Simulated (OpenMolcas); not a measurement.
# NO2 (nitrogen dioxide) at ROHF/cc-pVTZ

Wanted: a single-point energy of NO2 (nitrogen dioxide). 

The results are computed with OpenMolcas 26.06.

**What was measured.**

From NIST CCCBDB, for the gas: dipole moment 0.32 D.

The runs below are set against these values where they give the same quantity.

## Step 1: Starting point

NO2: 3 atoms, total charge 0, spin state doublet. As SMILES, `[O]N=O`. The coordinates come from a PBE0-D4/def2-TZVP relaxation.

Bond lengths: O1–N2 1.183 Å, N2–O3 1.183 Å. Angles: O1–N2–O3 134.8°.

## Step 2: The energy at ROHF/cc-pVTZ

Input file step1.inp:

```
&GATEWAY
BasLib
$CurrDir
Coord
3
angstrom
O        0.209760      -1.082190       0.000620
N       -0.265470      -0.009110      -0.145890
O        0.055690       1.091300       0.145270
Basis
cc-pVTZ
Group
NoSym
&SEWARD
&SCF
UHF
Spin
2
PrOrbitals
1 1
&RASSCF
FileOrb
$Project.UnaOrb
Spin
2
Nactel
1 0 0
Inactive
11
Ras2
1
OutOrbitals
Canonical
OrbListing
Nothing
```

The basis set cc-pVTZ is read from a file made from the Basis Set Exchange's data (not shown).

On the command line:

```
$ export MOLCAS_MEM=1860
$ pymolcas step1.inp > step1.log
```

Standard output:

```text
--- Start Module: gateway ---
[...]
--- Stop Module: gateway /rc=_RC_ALL_IS_WELL_ ---
[...]
      Basis functions           90
[...]
--- Start Module: scf ---
[...]
       Convergence after  14 Iterations
[...]
::    Total SCF energy                               -204.1127446936
[...]
      Total spin, S                                     0.5095334060
[...]
--- Stop Module: scf /rc=_RC_ALL_IS_WELL_ ---
[...]
--- Start Module: rasscf ---
[...]
      Number of active orbitals                  1
[...]
      Spin quantum number                      0.5
[...]
      Active orbitals                            1
[...]
      Number of CSFs                             1
[...]
      Number of root(s) required                 1
[...]
      Convergence after 10 iterations
[...]
      printout of CI-coefficients larger than  0.05 for root  1
      energy=    -204.103923
      conf/sym  1     Coeff  Weight
             1  u   1.00000 1.00000
      Natural orbitals and occupation numbers for root  1
      sym 1:   1.000000
      ************************************************************************************************************************
      *                                                    Final results                                                     *
[...]
::    RASSCF root number  1 Total energy:   -204.10392308
[...]
      Total electronic charge=   23.000000
      Total            charge=   -0.000000
[...]
      Dipole Moment (debye):
      Origin of the operator (angstrom)=    0.0115    0.0004    0.0063
                   X= -6.5485E-01               Y= -2.2496E-02               Z= -3.5989E-01           Total=  7.4757E-01
      Quadrupole Moment (debye*angstrom):
[...]
--- Stop Module: rasscf /rc=_RC_ALL_IS_WELL_ ---
[...]
```

Run time: 11 s. Hardware: 1 thread of Arm Neoverse V2, shared host; peak memory 0.49 GiB.

## Step 3: Results

At ROHF/cc-pVTZ:

```
     quantity          value
 total energy  -204.10392 Eh
dipole moment         0.75 D
```

**Reading.** Experiment gives 0.32 D for the dipole moment (NIST CCCBDB), so the computed value is 0.43 D (134 %) too high.
